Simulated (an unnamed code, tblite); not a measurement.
# NiF2: which spin state is lowest, part 2 of 3

Aim: set other spin states of NiF2 against its triplet, on many levels of theory.

unnamed code, Gaussian basis; as each input shows. The steps go on from the part before.

## Step 15: Singlet, r2SCANh-D4/def2-TZVP

File in.yaml:

```yaml
crystal:
  periodic: [false, false, false]
  atoms:
    - {symbol: Ni, position_ang: [-0.000002, -0.000001, -0.000004]}
    - {symbol: F, position_ang: [-0.017483, -0.021625, 1.727106]}
    - {symbol: F, position_ang: [0.017485, 0.021626, -1.727112]}
basis:
  gaussian: {orbitals: def2-TZVP, initial_orbitals: start.molden}
hamiltonian: {xc: {name: r2SCANh}, dispersion: d4}
scf: {omitted_lower_state_checks: [starts]}
output: {orbitals: {seedname: orbitals}}
```

Command:

```console
$ dft run in.yaml --threads 2 --pin off --events-out ev --progress --plain --max-ram 4352MiB
```

The log of the run, cut to the lines that bear on the results:

```text
Functional definition: r2SCANh
  name "r2SCANh"
  cite "Bursch, Neugebauer, Ehlert & Grimme, J. Chem. Phys. 156, 134105 (2022) doi:10.1063/5.0086040"
  cite "Furness, Kaplan, Ning, Perdew & Sun, J. Phys. Chem. Lett. 11, 8208 (2020) doi:10.1021/acs.jpclett.0c02405"
  cite "Furness, Kaplan, Ning, Perdew & Sun, J. Phys. Chem. Lett. 11, 9248 (2020) doi:10.1021/acs.jpclett.0c03077"
  parent r2scan
[...]
786 factors; their error is unknown
[...]
mean field -46476.13979437 eV, -1707.9666347841 hartree, gradient 1.0e-6 eV, S^2 0.000000; 0 other end points of the search recorded, 0 dependent functions left out
reference -46476.13980218 eV, -1707.9666350711 hartree; 23, 23 occupied and 84, 84 virtual orbitals, 786 factors
Total energy: -46476.14672449 eV, -1707.9668894615 hartree
Checks for a lower state left out: starts
```

Wall time 6 s (2 threads of Intel Xeon Platinum 8488C, shared host).

HOMO -8.15 eV, LUMO -6.28 eV.

## Step 16: Singlet, ωB97X-V/def2-TZVP

Edit in.yaml of step 15 so:

```diff
@@ -8,3 +8,3 @@
   gaussian: {orbitals: def2-TZVP, initial_orbitals: start.molden}
-hamiltonian: {xc: {name: r2SCANh}, dispersion: d4}
+hamiltonian: {xc: {name: wB97X-V}}
 scf: {omitted_lower_state_checks: [starts]}
```

Launched as before.

The log of the run, cut to the lines that bear on the results:

```text
Functional definition: wB97X-V
  name "wB97X-V"
  cite "Mardirossian & Head-Gordon, Phys. Chem. Chem. Phys. 16, 9904 (2014) doi:10.1039/C3CP54374A"
  cite "Becke, J. Chem. Phys. 107, 8554 (1997) doi:10.1063/1.475007"
  cite "Vydrov & Van Voorhis, J. Chem. Phys. 133, 244103 (2010) doi:10.1063/1.3521275"
[...]
      + integral(e_c_pw_opposite_spin*poly(b97_u_opposite, cos0, cos1)) + vv10(b, c)
[...]
824 factors; their error is unknown
128 factors; integrals over basis functions are off by at most 5.7e-5 eV
[...]
mean field -46473.56675041 eV, -1707.8720771627 hartree, gradient 7.5e-6 eV, S^2 0.000000; 0 other end points of the search recorded, 0 dependent functions left out
reference -46473.56674899 eV, -1707.8720771106 hartree; 23, 23 occupied and 84, 84 virtual orbitals, 824 factors
Total energy: -46473.56674899 eV, -1707.8720771106 hartree
Checks for a lower state left out: starts
```

It took 12 s on 2 threads of Intel Xeon Platinum 8488C, shared host.

HOMO -11.83 eV, LUMO -3.16 eV.

## Step 17: Singlet, HF/def2-TZVP

Edit in.yaml of step 16 so:

```diff
@@ -8,3 +8,3 @@
   gaussian: {orbitals: def2-TZVP, initial_orbitals: start.molden}
-hamiltonian: {xc: {name: wB97X-V}}
+hamiltonian: {xc: hf}
 scf: {omitted_lower_state_checks: [starts]}
```

Same command.

The log of the run, cut to the lines that bear on the results:

```text
Functional definition: HF
  name "HF"
  cite "Fock, Z. Phys. 61, 126 (1930) doi:10.1007/BF01340294"
  parent pbe
[...]
1013 factors; their error is unknown
[...]
mean field -46417.57493330 eV, -1705.8144158364 hartree, gradient 6.6e-6 eV, S^2 0.000000; 0 other end points of the search recorded, 0 dependent functions left out
reference -46417.57493330 eV, -1705.8144158364 hartree; 23, 23 occupied and 84, 84 virtual orbitals, 1013 factors
Total energy: -46417.57493330 eV, -1705.8144158364 hartree
Checks for a lower state left out: starts
```

Run time: 2.2 s. Hardware: 2 threads of Intel Xeon Platinum 8488C, shared host.

From the report: HOMO -15.21 eV, LUMO -0.21 eV.

## Step 18: Singlet, HSE06-D4/def2-TZVP

Edit in.yaml of step 17 so:

```diff
@@ -8,3 +8,3 @@
   gaussian: {orbitals: def2-TZVP, initial_orbitals: start.molden}
-hamiltonian: {xc: hf}
+hamiltonian: {xc: hse06, dispersion: d4}
 scf: {omitted_lower_state_checks: [starts]}
```

Launched as before.

The log of the run, cut to the lines that bear on the results:

```text
Functional definition: HSE06
  name "HSE06"
  cite "Heyd, Scuseria & Ernzerhof, J. Chem. Phys. 118, 8207 (2003) doi:10.1063/1.1564060"
  cite "Krukau, Vydrov, Izmaylov & Scuseria, J. Chem. Phys. 125, 224106 (2006) doi:10.1063/1.2404663"
  cite "Heyd & Scuseria, J. Chem. Phys. 120, 7274 (2004) doi:10.1063/1.1668634"
  cite "Ernzerhof & Perdew, J. Chem. Phys. 109, 3313 (1998) doi:10.1063/1.476928"
[...]
850 factors; their error is unknown
45 factors; integrals over basis functions are off by at most 7.5e-6 eV
[...]
mean field -46467.60049051 eV, -1707.6528211554 hartree, gradient 1.1e-5 eV, S^2 0.000000; 0 other end points of the search recorded, 0 dependent functions left out
reference -46467.60051879 eV, -1707.6528221947 hartree; 23, 23 occupied and 84, 84 virtual orbitals, 850 factors
Total energy: -46467.62306713 eV, -1707.6536508308 hartree
Checks for a lower state left out: starts
```

Run time: 4 s. Hardware: 2 threads of Intel Xeon Platinum 8488C, shared host.

From the report: HOMO -8.81 eV, LUMO -5.96 eV.

## Step 19: Singlet, B2PLYP/def2-TZVP

Edit in.yaml of step 18 so:

```diff
@@ -8,4 +8,3 @@
   gaussian: {orbitals: def2-TZVP, initial_orbitals: start.molden}
-hamiltonian: {xc: hse06, dispersion: d4}
+hamiltonian: {xc: {name: B2PLYP}}
 scf: {omitted_lower_state_checks: [starts]}
-output: {orbitals: {seedname: orbitals}}
```

Same command.

The log of the run, cut to the lines that bear on the results:

```text
Functional definition: B2PLYP
  name "B2PLYP"
  cite "Grimme, J. Chem. Phys. 124, 034108 (2006) doi:10.1063/1.2148954"
  cite "Becke, Phys. Rev. A 38, 3098 (1988) doi:10.1103/PhysRevA.38.3098"
  cite "Lee, Yang & Parr, Phys. Rev. B 37, 785 (1988) doi:10.1103/PhysRevB.37.785"
[...]
850 factors; integrals over basis functions are off by at most 8.6e-4 eV
[...]
7 core orbitals not correlated: weight in the atoms' cores, before any rotation towards them, 1.000 or more for the frozen orbitals, at most 0.000 for the correlated occupied ones
reference -46461.28066003 eV, -1707.4205716690 hartree; 16, 16 occupied and 84, 84 virtual orbitals, 850 factors
second order -35.34609356 eV of doubles, -0.00000000 eV of singles
Total energy: -46470.82410529 eV, -1707.7712868135 hartree
Checks for a lower state left out: starts
```

Run time: 3.7 s. Hardware: 2 threads of Intel Xeon Platinum 8488C, shared host.

 Doubts: restricted state is unstable towards broken spin symmetry.

## Step 20: Singlet, revPBE-D4/def2-TZVP

Edit in.yaml of step 19 so:

```diff
@@ -8,3 +8,4 @@
   gaussian: {orbitals: def2-TZVP, initial_orbitals: start.molden}
-hamiltonian: {xc: {name: B2PLYP}}
+hamiltonian: {xc: {name: revPBE}, dispersion: d4}
 scf: {omitted_lower_state_checks: [starts]}
+output: {orbitals: {seedname: orbitals}}
```

Launched as before.

The log of the run, cut to the lines that bear on the results:

```text
Functional definition: revPBE
  name "revPBE"
  cite "Zhang & Yang, Phys. Rev. Lett. 80, 890 (1998) doi:10.1103/PhysRevLett.80.890"
  cite "Perdew, Burke & Ernzerhof, Phys. Rev. Lett. 77, 3865 (1996) doi:10.1103/PhysRevLett.77.3865"
[...]
759 factors; their error is unknown
[...]
mean field -46475.32821361 eV, -1707.9368097412 hartree, gradient 3.6e-6 eV, S^2 0.000000; 0 other end points of the search recorded, 0 dependent functions left out
reference -46475.32825570 eV, -1707.9368112882 hartree; 23, 23 occupied and 84, 84 virtual orbitals, 759 factors
Total energy: -46475.41548357 eV, -1707.9400168530 hartree
Checks for a lower state left out: starts
```

Run time: 3.6 s. Hardware: 2 threads of Intel Xeon Platinum 8488C, shared host.

Report: HOMO -6.38 eV, LUMO -7.11 eV. Doubts: an empty level lies below a filled one.

## Step 21: Singlet, B97M-V/def2-TZVP

Edit in.yaml of step 20 so:

```diff
@@ -8,3 +8,3 @@
   gaussian: {orbitals: def2-TZVP, initial_orbitals: start.molden}
-hamiltonian: {xc: {name: revPBE}, dispersion: d4}
+hamiltonian: {xc: {name: B97M-V}}
 scf: {omitted_lower_state_checks: [starts]}
```

The command is unchanged.

The log of the run, cut to the lines that bear on the results:

```text
Functional definition: B97M-V
  name "B97M-V"
  cite "Mardirossian & Head-Gordon, J. Chem. Phys. 142, 074111 (2015) doi:10.1063/1.4907719"
  cite "Becke, J. Chem. Phys. 107, 8554 (1997) doi:10.1063/1.475007"
  cite "Vydrov & Van Voorhis, J. Chem. Phys. 133, 244103 (2010) doi:10.1063/1.3521275"
  # Of w^i u^j: cxij and so on, Table III.
[...]
  gx(w, u) = cx00 + cx01*u + cx02*u^2 + (cx10 + cx11*u)*w
[...]
      + integral(e_c_pw_mod_opposite_spin*gos(b97_w_opposite, b97_u_opposite)) + vv10(b, c)
[...]
759 factors; their error is unknown
[...]
mean field -46468.92685391 eV, -1707.7015641112 hartree, gradient 5.2e-6 eV, S^2 0.000000; 0 other end points of the search recorded, 0 dependent functions left out
reference -46468.92689428 eV, -1707.7015655949 hartree; 23, 23 occupied and 84, 84 virtual orbitals, 759 factors
Total energy: -46468.92689428 eV, -1707.7015655949 hartree
Checks for a lower state left out: starts
```

It took 10 s on 2 threads of Intel Xeon Platinum 8488C, shared host.

From the report: HOMO -7.47 eV, LUMO -6.82 eV.

## Step 22: Singlet, B3LYP-D4/def2-TZVP

Edit in.yaml of step 21 so:

```diff
@@ -8,3 +8,3 @@
   gaussian: {orbitals: def2-TZVP, initial_orbitals: start.molden}
-hamiltonian: {xc: {name: B97M-V}}
+hamiltonian: {xc: {name: B3LYP}, dispersion: d4}
 scf: {omitted_lower_state_checks: [starts]}
```

The command is unchanged.

The log of the run, cut to the lines that bear on the results:

```text
Functional definition: B3LYP
  name "B3LYP"
  cite "Stephens, Devlin, Chabalowski & Frisch, J. Phys. Chem. 98, 11623 (1994) doi:10.1021/j100096a001"
  cite "Becke, Phys. Rev. A 38, 3098 (1988) doi:10.1103/PhysRevA.38.3098"
  cite "Lee, Yang & Parr, Phys. Rev. B 37, 785 (1988) doi:10.1103/PhysRevB.37.785"
  cite "Vosko, Wilk & Nusair, Can. J. Phys. 58, 1200 (1980) doi:10.1139/p80-159"
[...]
824 factors; their error is unknown
[...]
mean field -46480.97045167 eV, -1708.1441581655 hartree, gradient 2.3e-6 eV, S^2 0.000000; 0 other end points of the search recorded, 0 dependent functions left out
reference -46480.97062277 eV, -1708.1441644532 hartree; 23, 23 occupied and 84, 84 virtual orbitals, 824 factors
Total energy: -46481.01816875 eV, -1708.1459117358 hartree
Checks for a lower state left out: starts
```

It took 3.4 s on 2 threads of Intel Xeon Platinum 8488C, shared host.

From the report: HOMO -8.89 eV, LUMO -6.08 eV.

## Step 23: Singlet, CAM-B3LYP-D4/def2-TZVP

Edit in.yaml of step 22 so:

```diff
@@ -8,3 +8,3 @@
   gaussian: {orbitals: def2-TZVP, initial_orbitals: start.molden}
-hamiltonian: {xc: {name: B3LYP}, dispersion: d4}
+hamiltonian: {xc: {name: CAM-B3LYP}, dispersion: d4}
 scf: {omitted_lower_state_checks: [starts]}
```

The command is unchanged.

The log of the run, cut to the lines that bear on the results:

```text
Functional definition: CAM-B3LYP
  name "CAM-B3LYP"
  cite "Yanai, Tew & Handy, Chem. Phys. Lett. 393, 51 (2004) doi:10.1016/j.cplett.2004.06.011"
  cite "Iikura, Tsuneda, Yanai & Hirao, J. Chem. Phys. 115, 3540 (2001) doi:10.1063/1.1383587"
  cite "Becke, Phys. Rev. A 38, 3098 (1988) doi:10.1103/PhysRevA.38.3098"
  cite "Lee, Yang & Parr, Phys. Rev. B 37, 785 (1988) doi:10.1103/PhysRevB.37.785"
[...]
824 factors; their error is unknown
130 factors; integrals over basis functions are off by at most 1.5e-4 eV
[...]
mean field -46481.14489860 eV, -1708.1505689720 hartree, gradient 8.8e-6 eV, S^2 0.000000; 0 other end points of the search recorded, 0 dependent functions left out
reference -46481.14498233 eV, -1708.1505720489 hartree; 23, 23 occupied and 84, 84 virtual orbitals, 824 factors
Total energy: -46481.16950620 eV, -1708.1514732847 hartree
Checks for a lower state left out: starts
```

It took 4.5 s on 2 threads of Intel Xeon Platinum 8488C, shared host.

Report: HOMO -10.90 eV, LUMO -4.53 eV.

## Step 24: Singlet, LC-ωPBE(0.10)/def2-TZVP

Edit in.yaml of step 23 so:

```diff
@@ -8,3 +8,3 @@
   gaussian: {orbitals: def2-TZVP, initial_orbitals: start.molden}
-hamiltonian: {xc: {name: CAM-B3LYP}, dispersion: d4}
+hamiltonian: {xc: {name: LC-wPBE, parameters: {omega: 0.1/bohr}}}
 scf: {omitted_lower_state_checks: [starts]}
```

Launched as before.

The log of the run, cut to the lines that bear on the results:

```text
Functional definition: LC-wPBE
  name "LC-wPBE"
  cite "Vydrov & Scuseria, J. Chem. Phys. 125, 234109 (2006) doi:10.1063/1.2409292"
  cite "Heyd & Scuseria, J. Chem. Phys. 120, 7274 (2004) doi:10.1063/1.1668634"
  cite "Ernzerhof & Perdew, J. Chem. Phys. 109, 3313 (1998) doi:10.1063/1.476928"
  cite "Perdew, Burke & Ernzerhof, Phys. Rev. Lett. 77, 3865 (1996) doi:10.1103/PhysRevLett.77.3865"
  parent pbe
[...]
  with omega = 0.1/bohr from the input
[...]
759 factors; their error is unknown
44 factors; integrals over basis functions are off by at most 3.6e-6 eV
[...]
mean field -46469.56208884 eV, -1707.7249085643 hartree, gradient 1.6e-5 eV, S^2 0.000000; 2 other end points of the search recorded, 0 dependent functions left out
reference -46469.56208894 eV, -1707.7249085681 hartree; 23, 23 occupied and 84, 84 virtual orbitals, 759 factors
Total energy: -46469.56208894 eV, -1707.7249085681 hartree
Checks for a lower state left out: starts
```

Run time: 6.5 s. Hardware: 2 threads of Intel Xeon Platinum 8488C, shared host.

From the report: HOMO -8.09 eV, LUMO -5.93 eV; the next solution that the search met lies 0.079 eV higher.

## Step 25: Singlet, LC-ωPBE(0.15)/def2-TZVP

Edit in.yaml of step 24 so:

```diff
@@ -8,3 +8,3 @@
   gaussian: {orbitals: def2-TZVP, initial_orbitals: start.molden}
-hamiltonian: {xc: {name: LC-wPBE, parameters: {omega: 0.1/bohr}}}
+hamiltonian: {xc: {name: LC-wPBE, parameters: {omega: 0.15/bohr}}}
 scf: {omitted_lower_state_checks: [starts]}
```

Same command.

The log of the run, cut to the lines that bear on the results:

```text
Functional definition: LC-wPBE
  name "LC-wPBE"
  cite "Vydrov & Scuseria, J. Chem. Phys. 125, 234109 (2006) doi:10.1063/1.2409292"
  cite "Heyd & Scuseria, J. Chem. Phys. 120, 7274 (2004) doi:10.1063/1.1668634"
  cite "Ernzerhof & Perdew, J. Chem. Phys. 109, 3313 (1998) doi:10.1063/1.476928"
  cite "Perdew, Burke & Ernzerhof, Phys. Rev. Lett. 77, 3865 (1996) doi:10.1103/PhysRevLett.77.3865"
  parent pbe
[...]
  with omega = 0.15/bohr from the input
[...]
759 factors; their error is unknown
63 factors; integrals over basis functions are off by at most 5.7e-6 eV
[...]
mean field -46469.73707049 eV, -1707.7313390215 hartree, gradient 6.7e-6 eV, S^2 0.000000; 1 other end points of the search recorded, 0 dependent functions left out
reference -46469.73707053 eV, -1707.7313390230 hartree; 23, 23 occupied and 84, 84 virtual orbitals, 759 factors
Total energy: -46469.73707053 eV, -1707.7313390230 hartree
Checks for a lower state left out: starts
```

Run time: 5.5 s. Hardware: 2 threads of Intel Xeon Platinum 8488C, shared host.

Report: HOMO -8.83 eV, LUMO -5.28 eV; the next solution that the search met lies 0.055 eV higher.

## Step 26: Singlet, LC-ωPBE(0.20)/def2-TZVP

Edit in.yaml of step 25 so:

```diff
@@ -8,3 +8,3 @@
   gaussian: {orbitals: def2-TZVP, initial_orbitals: start.molden}
-hamiltonian: {xc: {name: LC-wPBE, parameters: {omega: 0.15/bohr}}}
+hamiltonian: {xc: {name: LC-wPBE, parameters: {omega: 0.2/bohr}}}
 scf: {omitted_lower_state_checks: [starts]}
```

Launched as before.

The log of the run, cut to the lines that bear on the results:

```text
Functional definition: LC-wPBE
  name "LC-wPBE"
  cite "Vydrov & Scuseria, J. Chem. Phys. 125, 234109 (2006) doi:10.1063/1.2409292"
  cite "Heyd & Scuseria, J. Chem. Phys. 120, 7274 (2004) doi:10.1063/1.1668634"
  cite "Ernzerhof & Perdew, J. Chem. Phys. 109, 3313 (1998) doi:10.1063/1.476928"
  cite "Perdew, Burke & Ernzerhof, Phys. Rev. Lett. 77, 3865 (1996) doi:10.1103/PhysRevLett.77.3865"
  parent pbe
[...]
  with omega = 0.2/bohr from the input
[...]
759 factors; their error is unknown
79 factors; integrals over basis functions are off by at most 3.5e-5 eV
[...]
mean field -46469.96873472 eV, -1707.7398525249 hartree, gradient 4.7e-6 eV, S^2 0.000000; 1 other end points of the search recorded, 0 dependent functions left out
reference -46469.96873474 eV, -1707.7398525256 hartree; 23, 23 occupied and 84, 84 virtual orbitals, 759 factors
Total energy: -46469.96873474 eV, -1707.7398525256 hartree
Checks for a lower state left out: starts
```

It took 5.5 s on 2 threads of Intel Xeon Platinum 8488C, shared host.

Report: HOMO -9.54 eV, LUMO -4.70 eV; the next solution that the search met lies 0.024 eV higher.

(Continued in part 3 of 3.)
